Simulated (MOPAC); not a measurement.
Job for MOPAC: PM7 on BH, a point of a bond scan (R = 4.932 Å).

```
PM7 1SCF PRECISE CHARGE=0 THREADS=1
BH

B     -0.00000000 1    -0.00000000 1    -0.20550988 1
H      0.00000000 1     0.00000000 1     4.72672724 1
```

It printed:

```
*******************************************************************************
 **                                                                           **
 **                              MOPAC v23.2.5                                **
 **                                                                           **
 *******************************************************************************
 ** MOPAC's Digital Object Identifier: https://doi.org/10.5281/zenodo.6511958 **
 **                                                                           **
 ** Please cite the open-source release paper for use of this MOPAC version:  **
 ** J. E. Moussa and J. J. P. Stewart (2026)                                  **
 ** MOPAC: An open-source semiempirical molecular orbital program             **
 ** J. Open Source Softw., 11(119), 8025, https://doi.org/10.21105/joss.08025 **
 *******************************************************************************

                              PM7 CALCULATION RESULTS

 *******************************************************************************
 *  PM7        - The PM7 Hamiltonian to be used
 *
 *
 *
 *                 CHARGE ON SYSTEM = 0
 *
 *
 *
 *  PRECISE    - TIGHTER CRITERIA TO BE USED
 *  1SCF       - DO 1 SCF AND THEN STOP
 *  THREADS=1  - MULTI-THREADING NOT USED
 *  T=         - A TIME OF 172800.0 SECONDS REQUESTED
 *  DUMP=N     - RESTART FILE WRITTEN EVERY 7200.0 SECONDS REQUESTED
 *******************************************************************************
PM7 1SCF PRECISE CHARGE=0 THREADS=1
 BH

   ATOM   CHEMICAL          X               Y               Z
  NUMBER   SYMBOL      (ANGSTROMS)     (ANGSTROMS)     (ANGSTROMS)

     1       B         -0.00000000  *  -0.00000000  *  -0.20550988  *
     2       H          0.00000000  *   0.00000000  *   4.72672724  *



          CARTESIAN COORDINATES

    NO.       ATOM           X           Y           Z

     1         B         -0.0000     -0.0000     -0.2055
     2         H          0.0000      0.0000      4.7267

 General Reference for PM7:
 "Optimization of Parameters for Semiempirical Methods VI: More Modifications to the
 NDDO Approximations and Re-optimization of Parameters", J. J. P. Stewart, J. Mol. Mod., 1:32, 19 (2013)
 https://link.springer.com/article/10.1007/s00894-012-1667-x

           Empirical Formula: H B  =     2 atoms



      MOLECULAR POINT GROUP   :   C*v


      RHF CALCULATION, NO. OF DOUBLY OCCUPIED LEVELS = 2



 ALL CONVERGERS ARE NOW FORCED ON
 SHIFT=10, PULAY ON, CAMP-KING ON
 AND ITERATION COUNTER RESET



 -------------------------------------------------------------------------------
 PM7 1SCF PRECISE CHARGE=0 THREADS=1
 BH



     1SCF WAS SPECIFIED, SO BFGS WAS NOT USED
     SCF FIELD WAS ACHIEVED


                              PM7 CALCULATION
                                                       MOPAC v23.2.5 Linux




          FINAL HEAT OF FORMATION =        256.27047 KCAL/MOL =    1072.23564 KJ/MOL


          COSMO AREA              =         75.99 SQUARE ANGSTROMS
          COSMO VOLUME            =         47.42 CUBIC ANGSTROMS

          IONIZATION POTENTIAL    =          7.629271 EV
          HOMO LUMO ENERGIES (EV) =         -7.629 -4.753
          NO. OF FILLED LEVELS    =          2
          MOLECULAR WEIGHT        =         11.8179         POINT GROUP:  C*v

          MOLECULAR DIMENSIONS (Angstroms)

            Atom       Atom       Distance
            H     2    B     1     4.93224
            H     2    B     1     0.00000
            B     1    H     2     0.00000


          SCF CALCULATIONS        =          1





   ATOM   CHEMICAL          X               Y               Z
  NUMBER   SYMBOL      (ANGSTROMS)     (ANGSTROMS)     (ANGSTROMS)

     1       B         -0.00000000  *  -0.00000000  *  -0.20550988  *
     2       H          0.00000000  *   0.00000000  *   4.72672724  *

                             CARTESIAN COORDINATES

   1    B       -0.000000000    -0.000000000    -0.205509880
   2    H        0.000000000     0.000000000     4.726727240


           Empirical Formula: H B  =     2 atoms



      MOLECULAR POINT GROUP   :   C*v


                  EIGENVALUES
  -9.24354  -7.62927  -4.75348  -1.03327   5.22689


              NET ATOMIC CHARGES AND DIPOLE CONTRIBUTIONS

  ATOM NO.   TYPE          CHARGE      No. of ELECS.   s-Pop       p-Pop
    1          B          -0.389185        3.3892     0.00042     3.38876
    2          H           0.389185        0.6108     0.61082
 DIPOLE           X         Y         Z       TOTAL
 POINT-CHG.     0.000     0.000     9.220     9.220
 HYBRID         0.000    -0.000    -0.118     0.118
 SUM            0.000    -0.000     9.102     9.102


          ATOMIC ORBITAL ELECTRON POPULATIONS

     Atom    s        px        py        pz
    1  B   0.00042   2.00000   0.00000   1.38876
    2  H   0.61082

 **********************
 *                    *
 * JOB ENDED NORMALLY *
 *                    *
 **********************




 == MOPAC DONE ==
```

The run finished.

Cost: very roughly 0.04 core-seconds.
